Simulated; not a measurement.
# AlLiH2 (singlet): one geometry, many settings at distance Al1–H3 = 1.424 Å

What do other methods and options give for AlLiH2 (singlet) at this geometry, and how long do they take?

Computed with an electronic-structure code, Gaussian basis. Level: the settings change from run to run.

52 further runs of the same task are left out: 33 for a known fault of the program, 12 that didn't finish, 7 set aside as unsound or not needed. Runs told in other sessions of the task aren't counted.

## (1) The geometry

The geometry derives from a PBE0/def2-TZVP stationary point (not a proven minimum). One bond is set to the value named and the two fragments are kept rigid.

4 atoms, charge 0, spin multiplicity 1.

Atoms are counted from 1 here; the program's logs count them from 0.

Bond lengths: Al1–H3 1.424 Å, Al1–H4 1.618 Å. Angles: H3–Al1–H4 107.9°.

## (2) NEVPT4(SD)(6,4)/6-31G

in.yaml reads:

```yaml
crystal:
  periodic: [false, false, false]
  atoms:
    - {symbol: Al, position_ang: [0.000000, 0.004396, 0.459429]}
    - {symbol: Li, position_ang: [0.000000, 0.004396, -2.179393]}
    - {symbol: H, position_ang: [0.000000, 1.155518, 1.297698]}
    - {symbol: H, position_ang: [0.000000, -1.303466, 1.411838]}
basis:
  gaussian: {orbitals: 6-31G}
correlation: {method: fic_nevpt4_sd, electrons: all, active_space: {window: {electrons: 6, orbitals: 4}, states: [{multiplicity: 1, weights: [1, 1]}], root: 1}}
scf: {lower_state_search: off}
```

The run is started by

```
$ dft run in.yaml --threads 1 --pin off --events-out ev --progress --plain --max-ram 2393MiB
```

What it wrote:

```text
Functional definition: HF
  name "HF"
  cite "Fock, Z. Phys. 61, 126 (1930) doi:10.1007/BF01340294"
  parent pbe
  exchange = exact_x
  correlation = 0
these checks for a lower state are left out or cut short: stability, starts, cluster_reference, orbital_swaps, neighbouring_geometries, increment
537 factors; integrals over basis functions are off by at most 2.3e-7 eV
mean field evaluation 1: about -6814.5327 eV, gradient 6.5e0 eV
mean field evaluation 2: about -6814.5414 eV, gradient 6.5e0 eV
mean field evaluation 4: about -6814.8802 eV, gradient 2.8e-1 eV
mean field evaluation 8: about -6814.8811 eV, gradient 3.2e-3 eV
mean field -6814.88108354 eV, -250.4422605276 hartree, gradient 2.2e-6 eV, S^2 0.000000; 0 other end points of the search recorded, 0 dependent functions left out
reference -6814.88108354 eV, -250.4422605276 hartree; 9, 9 occupied and 17, 17 virtual orbitals, 537 factors
state -6814.86557770 eV, -250.4416906986 hartree
state -6812.33929661 eV, -250.3488515811 hartree
state -6814.86557770 eV, -250.4416906986 hartree; corrected -6816.47074753 eV, -250.5006796017 hartree
state -6812.33929661 eV, -250.3488515811 hartree; corrected -6813.81620881 eV, -250.4031271031 hartree
Total energy: -6813.81620881 eV, -250.4031271031 hartree
Checks for a lower state left out: stability, starts, cluster_reference, orbital_swaps, neighbouring_geometries, increment
```

Wall time 0.72 s (1 thread of Arm Neoverse N1, shared host).

From the report: 16 determinants; active occupations (of the averaged states) 2.00, 2.00, 1.50, 0.50.

## (3) BCCD on RHF/cc-pVDZ

in.yaml reads:

```yaml
crystal:
  periodic: [false, false, false]
  atoms:
    - {symbol: Al, position_ang: [0.000000, 0.004396, 0.459429]}
    - {symbol: Li, position_ang: [0.000000, 0.004396, -2.179393]}
    - {symbol: H, position_ang: [0.000000, 1.155518, 1.297698]}
    - {symbol: H, position_ang: [0.000000, -1.303466, 1.411838]}
basis:
  gaussian: {orbitals: cc-pVDZ}
magnetization: {spin_polarized: false}
correlation: {method: bccd, electrons: outside_noble_gas}
output: {forces: true}
```

The command is unchanged.

What it wrote, cut to the lines that bear on the results:

```text
Functional definition: HF
  name "HF"
  cite "Fock, Z. Phys. 61, 126 (1930) doi:10.1007/BF01340294"
  parent pbe
[...]
396 factors; integrals over basis functions are off by at most 1.1e-3 eV
[...]
mean field -6815.90785640 eV, -250.4799937345 hartree, gradient 3.7e-6 eV, S^2 0.000000; 0 other end points of the search recorded, 0 dependent functions left out; unrestricted orbitals would lower it
6 core orbitals not correlated: weight in the atoms' cores, before any rotation towards them, 1.000 or more for the frozen orbitals, at most 0.000 for the correlated occupied ones
reference -6815.90785640 eV, -250.4799937345 hartree; 3, 3 occupied and 33, 33 virtual orbitals, 396 factors
second order -2.12814142 eV of doubles, -0.00000000 eV of singles
cycle   1  -2.62531227 eV  change   -5.0e-1 eV  update   6.6e-2
[...]
cycle  12  -2.84159616 eV  change    1.6e-7 eV  update   1.8e-6
[...]
Total energy: -6818.74945256 eV, -250.5844204672 hartree
Atom 0 at     0.000000     0.004396     0.459429 Å, force     0.000000    -2.640959    -1.820365 eV/Å
Atom 1 at     0.000000     0.004396    -2.179393 Å, force     0.000000    -0.021792    -0.082485 eV/Å
Atom 2 at     0.000000     1.155518     1.297698 Å, force    -0.000000     2.745726     1.939338 eV/Å
Atom 3 at     0.000000    -1.303466     1.411838 Å, force     0.000000    -0.082975    -0.036488 eV/Å
Dipole moment:    -0.000000     0.072229    -1.311514 e Å
```

It took 1.3 s on 1 thread of Arm Neoverse N1, shared host.

From the report: correlation -2.8416 eV; largest double amplitude 0.06.

## (4) CCSD(T)/def2-TZVP

in.yaml, as its differences from that of step 3:

```diff
@@ -8,5 +8,6 @@
 basis:
-  gaussian: {orbitals: cc-pVDZ}
+  gaussian: {orbitals: def2-TZVP}
 magnetization: {spin_polarized: false}
-correlation: {method: bccd, electrons: outside_noble_gas}
-output: {forces: true}
+hamiltonian: {xc: {name: PBE0}}
+correlation: {method: ccsd_t, electrons: valence}
+accuracy: high
```

Same command.

What it wrote, cut to the lines that bear on the results:

```text
Functional definition: PBE0
  name "PBE0"
  cite "Adamo & Barone, J. Chem. Phys. 110, 6158 (1999) doi:10.1063/1.478522"
  cite "Perdew, Burke & Ernzerhof, Phys. Rev. Lett. 77, 3865 (1996) doi:10.1103/PhysRevLett.77.3865"
  parent pbe
[...]
1084 factors; integrals over basis functions are off by at most 3.6e-9 eV
[...]
mean field -6829.03599809 eV, -250.9624440429 hartree, gradient 7.0e-8 eV, S^2 0.000000; 0 other end points of the search recorded, 0 dependent functions left out
5 core orbitals not correlated: weight in the atoms' cores, before any rotation towards them, 1.000 or more for the frozen orbitals, at most 0.000 for the correlated occupied ones
reference -6815.89133768 eV, -250.4793866826 hartree; 4, 4 occupied and 54, 54 virtual orbitals, 1084 factors
second order -3.27661092 eV of doubles, -0.10529311 eV of singles
cycle   1  -3.93186577 eV  change   -5.5e-1 eV  update   6.2e-2
[...]
cycle  25  -4.14646351 eV  change   1.6e-11 eV  update  4.7e-10
perturbative correction -0.07297461 eV, -0.0026817675 hartree
Total energy: -6820.11077580 eV, -250.6344481733 hartree
```

Run time: 7 s. Hardware: 1 thread of Arm Neoverse N1, shared host.

From the report: correlation -4.2194 eV; T1 0.014; largest double amplitude 0.10. The orbitals are Kohn-Sham ones, so correlation energy and T1 don't compare with those on Hartree-Fock orbitals.

## (5) CASCI(6,4)/6-31G

in.yaml reads:

```yaml
crystal:
  periodic: [false, false, false]
  atoms:
    - {symbol: Al, position_ang: [0.000000, 0.004396, 0.459429]}
    - {symbol: Li, position_ang: [0.000000, 0.004396, -2.179393]}
    - {symbol: H, position_ang: [0.000000, 1.155518, 1.297698]}
    - {symbol: H, position_ang: [0.000000, -1.303466, 1.411838]}
basis:
  gaussian: {orbitals: 6-31G, fitting: {mean_field: def2-universal-jkfit}}
hamiltonian: {pseudopotentials: {relativity: none}}
correlation: {active_space: {window: {electrons: 6, orbitals: 4}, fixed_orbitals: true}}
scf: {lower_state_search: off}
output: {forces: true}
```

Launched as before.

What it wrote, cut to the lines that bear on the results:

```text
Functional definition: HF
  name "HF"
  cite "Fock, Z. Phys. 61, 126 (1930) doi:10.1007/BF01340294"
  parent pbe
[...]
215 factors; integrals over basis functions are off by at most 1.0e-1 eV
[...]
mean field -6814.88122633 eV, -250.4422657754 hartree, gradient 1.0e-6 eV, S^2 0.000000; 0 other end points of the search recorded, 0 dependent functions left out
reference -6814.88122633 eV, -250.4422657754 hartree; 9, 9 occupied and 17, 17 virtual orbitals, 215 factors
state -6814.89662023 eV, -250.4428314906 hartree
[...]
Total energy: -6814.89662023 eV, -250.4428314906 hartree
Atom 0 at     0.000000     0.004396     0.459429 Å, force    -0.000000    -2.793316    -2.086866 eV/Å
Atom 1 at     0.000000     0.004396    -2.179393 Å, force    -0.000000    -0.024646    -0.213351 eV/Å
Atom 2 at     0.000000     1.155518     1.297698 Å, force    -0.000000     3.070145     2.198806 eV/Å
Atom 3 at     0.000000    -1.303466     1.411838 Å, force     0.000000    -0.252183     0.101411 eV/Å
Dipole moment:     0.000000     0.087161    -1.323482 e Å
Checks for a lower state left out: starts, cluster_reference, orbital_swaps, neighbouring_geometries, increment
```

Run time: 0.15 s. Hardware: 1 thread of Arm Neoverse N1, shared host.

From the report: 16 determinants; active occupations 2.00, 2.00, 2.00, 0.00.

## (6) CISD/def2-TZVP

in.yaml reads:

```yaml
crystal:
  periodic: [false, false, false]
  atoms:
    - {symbol: Al, position_ang: [0.000000, 0.004396, 0.459429]}
    - {symbol: Li, position_ang: [0.000000, 0.004396, -2.179393]}
    - {symbol: H, position_ang: [0.000000, 1.155518, 1.297698]}
    - {symbol: H, position_ang: [0.000000, -1.303466, 1.411838]}
basis:
  gaussian: {orbitals: def2-TZVP}
correlation: {active_space: {ras: {orbitals: [4, 0, 54], electrons: 8, max_holes: 2, max_particles: 2}, fixed_orbitals: true}}
scf: {lower_state_search: light}
output: {forces: true}
```

Launched as before.

What it wrote, cut to the lines that bear on the results:

```text
Functional definition: HF
  name "HF"
  cite "Fock, Z. Phys. 61, 126 (1930) doi:10.1007/BF01340294"
  parent pbe
[...]
478 factors; integrals over basis functions are off by at most 9.2e-4 eV
[...]
mean field -6816.11461634 eV, -250.4875920221 hartree, gradient 9.0e-6 eV, S^2 0.000000; 0 other end points of the search recorded, 0 dependent functions left out
reference -6816.11461634 eV, -250.4875920221 hartree; 9, 9 occupied and 54, 54 virtual orbitals, 478 factors
state -6819.89950399 eV, -250.6266840776 hartree
[...]
Total energy: -6819.89950399 eV, -250.6266840776 hartree
Atom 0 at     0.000000     0.004396     0.459429 Å, force    -0.000000    -2.689043    -1.826309 eV/Å
Atom 1 at     0.000000     0.004396    -2.179393 Å, force     0.000000    -0.022602    -0.001190 eV/Å
Atom 2 at     0.000000     1.155518     1.297698 Å, force     0.000000     2.693931     1.921472 eV/Å
Atom 3 at     0.000000    -1.303466     1.411838 Å, force     0.000000     0.017714    -0.093973 eV/Å
Dipole moment:     0.000000     0.078029    -1.381152 e Å
```

It took 7.5 s on 1 thread of Arm Neoverse N1, shared host; peak memory 0.41 GiB.

From the report: 37,381 determinants.

## (7) CCSD on UHF/6-31G

in.yaml reads:

```yaml
crystal:
  periodic: [false, false, false]
  atoms:
    - {symbol: Al, position_ang: [0.000000, 0.004396, 0.459429]}
    - {symbol: Li, position_ang: [0.000000, 0.004396, -2.179393]}
    - {symbol: H, position_ang: [0.000000, 1.155518, 1.297698]}
    - {symbol: H, position_ang: [0.000000, -1.303466, 1.411838]}
basis:
  gaussian: {orbitals: 6-31G}
magnetization: {spin_polarized: true, initial_magnetization: 0}
correlation: {method: ccsd, electrons: outside_noble_gas}
scf: {lower_state_search: full}
```

Same command.

What it wrote, cut to the lines that bear on the results:

```text
Functional definition: HF
  name "HF"
  cite "Fock, Z. Phys. 61, 126 (1930) doi:10.1007/BF01340294"
  parent pbe
[...]
328 factors; integrals over basis functions are off by at most 1.5e-4 eV
[...]
mean field -6814.88098326 eV, -250.4422568427 hartree, gradient 1.4e-6 eV, S^2 0.000000; 7 other end points of the search recorded, 0 dependent functions left out
determinant -6814.88098326 eV, -250.4422568427 hartree, with singles and doubles -6816.51135652 eV, -250.5021719547 hartree
determinant -6812.92120343 eV, -250.3702362622 hartree, with singles and doubles -6814.73964186 eV, -250.4370626420 hartree
determinant -6812.67713131 eV, -250.3612667773 hartree, with singles and doubles -6814.23285664 eV, -250.4184386285 hartree
determinant -6811.92358773 eV, -250.3335745616 hartree, with singles and doubles -6813.34713188 eV, -250.3858888442 hartree
6 core orbitals not correlated: weight in the atoms' cores, before any rotation towards them, 1.000 or more for the frozen orbitals, at most 0.000 for the correlated occupied ones
reference -6814.88098326 eV, -250.4422568427 hartree; 3, 3 occupied and 17, 17 virtual orbitals, 328 factors
second order -1.14307531 eV of doubles, -0.00000000 eV of singles
cycle   1  -1.63019555 eV  change    1.8e-4 eV  update   5.2e-4
[...]
cycle   7  -1.63000509 eV  change   -4.2e-6 eV  update   1.9e-6
Total energy: -6816.51098835 eV, -250.5021584247 hartree
```

It took 0.99 s on 1 thread of Arm Neoverse N1, shared host.

From the report: ⟨S²⟩ of the determinant 0.000 (pure singlet: 0.00); correlation -1.6300 eV; T1 0.020; largest double amplitude 0.08.

## (8) CCSDT on RHF/def2-mTZVP

in.yaml reads:

```yaml
crystal:
  periodic: [false, false, false]
  atoms:
    - {symbol: Al, position_ang: [0.000000, 0.004396, 0.459429]}
    - {symbol: Li, position_ang: [0.000000, 0.004396, -2.179393]}
    - {symbol: H, position_ang: [0.000000, 1.155518, 1.297698]}
    - {symbol: H, position_ang: [0.000000, -1.303466, 1.411838]}
basis:
  gaussian: {orbitals: def2-mTZVP}
magnetization: {spin_polarized: false}
hamiltonian: {pseudopotentials: {relativity: scalar}}
correlation: {method: ccsdt, electrons: valence}
scf: {lower_state_search: off}
```

Same command.

What it wrote, cut to the lines that bear on the results:

```text
Functional definition: HF
  name "HF"
  cite "Fock, Z. Phys. 61, 126 (1930) doi:10.1007/BF01340294"
  parent pbe
[...]
593 factors; integrals over basis functions are off by at most 2.5e-7 eV
[...]
mean field -6826.69097411 eV, -250.8762660013 hartree, gradient 1.1e-6 eV, S^2 0.000000; 0 other end points of the search recorded, 0 dependent functions left out
5 core orbitals not correlated: weight in the atoms' cores, before any rotation towards them, 1.000 or more for the frozen orbitals, at most 0.000 for the correlated occupied ones
reference -6826.69097411 eV, -250.8762660013 hartree; 4, 4 occupied and 27, 27 virtual orbitals, 593 factors
second order -1.82337981 eV of doubles, -0.00000000 eV of singles
cycle   1  -2.20698326 eV  change   -3.8e-1 eV  update   6.2e-2
[...]
cycle  15  -2.45358122 eV  change   -1.6e-7 eV  update   3.2e-7
Total energy: -6829.14455533 eV, -250.9664334478 hartree
Relativity: scalar
Checks for a lower state left out: stability, starts, cluster_reference, orbital_swaps, neighbouring_geometries, increment
```

It took 1.7 s on 1 thread of Arm Neoverse N1, shared host.

From the report: correlation -2.4536 eV; T1 0.015; largest double amplitude 0.09.

## (9) MP2 on RHF/6-31G

in.yaml, as its differences from that of step 8:

```diff
@@ -8,6 +8,5 @@
 basis:
-  gaussian: {orbitals: def2-mTZVP}
+  gaussian: {orbitals: 6-31G}
 magnetization: {spin_polarized: false}
-hamiltonian: {pseudopotentials: {relativity: scalar}}
-correlation: {method: ccsdt, electrons: valence}
+correlation: {method: mp2, electrons: valence}
 scf: {lower_state_search: off}
```

Launched as before.

What it wrote, cut to the lines that bear on the results:

```text
Functional definition: HF
  name "HF"
  cite "Fock, Z. Phys. 61, 126 (1930) doi:10.1007/BF01340294"
  parent pbe
[...]
328 factors; integrals over basis functions are off by at most 1.5e-4 eV
[...]
mean field -6814.88098326 eV, -250.4422568427 hartree, gradient 2.1e-6 eV, S^2 0.000000; 0 other end points of the search recorded, 0 dependent functions left out
5 core orbitals not correlated: weight in the atoms' cores, before any rotation towards them, 1.000 or more for the frozen orbitals, at most 0.000 for the correlated occupied ones
reference -6814.88098326 eV, -250.4422568427 hartree; 4, 4 occupied and 17, 17 virtual orbitals, 328 factors
second order -1.15197305 eV of doubles, -0.00000000 eV of singles
Total energy: -6816.03295632 eV, -250.4845910716 hartree
Checks for a lower state left out: stability, starts, cluster_reference, orbital_swaps, neighbouring_geometries, increment
```

Wall time 0.21 s (1 thread of Arm Neoverse N1, shared host).

## (10) CCSD on RHF/6-31G

in.yaml, as its differences from that of step 9:

```diff
@@ -10,3 +10,4 @@
 magnetization: {spin_polarized: false}
-correlation: {method: mp2, electrons: valence}
-scf: {lower_state_search: off}
+correlation: {method: ccsd, electrons: valence}
+scf: {lower_state_search: light}
+output: {forces: true}
```

Launched as before.

What it wrote, cut to the lines that bear on the results:

```text
Functional definition: HF
  name "HF"
  cite "Fock, Z. Phys. 61, 126 (1930) doi:10.1007/BF01340294"
  parent pbe
[...]
328 factors; integrals over basis functions are off by at most 1.5e-4 eV
[...]
mean field -6814.88098326 eV, -250.4422568427 hartree, gradient 2.1e-6 eV, S^2 0.000000; 0 other end points of the search recorded, 0 dependent functions left out
5 core orbitals not correlated: weight in the atoms' cores, before any rotation towards them, 1.000 or more for the frozen orbitals, at most 0.000 for the correlated occupied ones
reference -6814.88098326 eV, -250.4422568427 hartree; 4, 4 occupied and 17, 17 virtual orbitals, 328 factors
second order -1.15197305 eV of doubles, -0.00000000 eV of singles
cycle   1  -1.46061974 eV  change   -3.1e-1 eV  update   6.0e-2
[...]
cycle  12  -1.63857414 eV  change   -2.0e-7 eV  update   1.5e-6
[...]
Total energy: -6816.51955740 eV, -250.5024733317 hartree
Atom 0 at     0.000000     0.004396     0.459429 Å, force    -0.000000    -2.739423    -2.264214 eV/Å
Atom 1 at     0.000000     0.004396    -2.179393 Å, force    -0.000000    -0.021127    -0.190037 eV/Å
Atom 2 at     0.000000     1.155518     1.297698 Å, force    -0.000000     3.200411     2.248672 eV/Å
Atom 3 at     0.000000    -1.303466     1.411838 Å, force    -0.000000    -0.439861     0.205579 eV/Å
Dipole moment:     0.000000     0.072190    -1.182943 e Å
```

It took 0.57 s on 1 thread of Arm Neoverse N1, shared host.

From the report: correlation -1.6386 eV; T1 0.017; largest double amplitude 0.08.

## (11) All runs side by side

Where basis and cores are those of an earlier FCI/6-31G run (-6816.5470 eV), and the records show the same count of frozen orbitals and kind of state, the miss against it is given; a blank cell means that this couldn't be shown.

```tsv
level	correlated	functions	energy (eV)	from FCI (meV)	time
NEVPT4(SD)(6,4)/6-31G (excited root 1 of an average)	all	26	-6813.8162		0.72 s
BCCD on RHF/cc-pVDZ	outside noble gas	42	-6818.7495		1.3 s
CCSD(T)/def2-TZVP (on PBE0 orbitals)	valence	63	-6820.1108		7 s
CASCI(6,4)/6-31G		26	-6814.8966		0.15 s
CISD/def2-TZVP	valence	63	-6819.8995		7.5 s
CCSD on UHF/6-31G	outside noble gas	26	-6816.5110	36.0	0.99 s
CCSDT on RHF/def2-mTZVP (relativity set)	valence	36	-6829.1446		1.7 s
MP2 on RHF/6-31G	valence	26	-6816.0330		0.21 s
CCSD on RHF/6-31G	valence	26	-6816.5196		0.57 s
```

## (12) Results

| quantity | value |
| --- | --- |
| runs | 9 |
| quickest | CASCI(6,4)/6-31G, 0.15 s |
| slowest | CISD/def2-TZVP, 7.5 s |

What this shows: Total energies in different bases, with other cores or another treatment of relativity can't be set against each other. CISD/def2-TZVP took 50 times as long as CASCI(6,4)/6-31G; the jobs differ in more than the method.
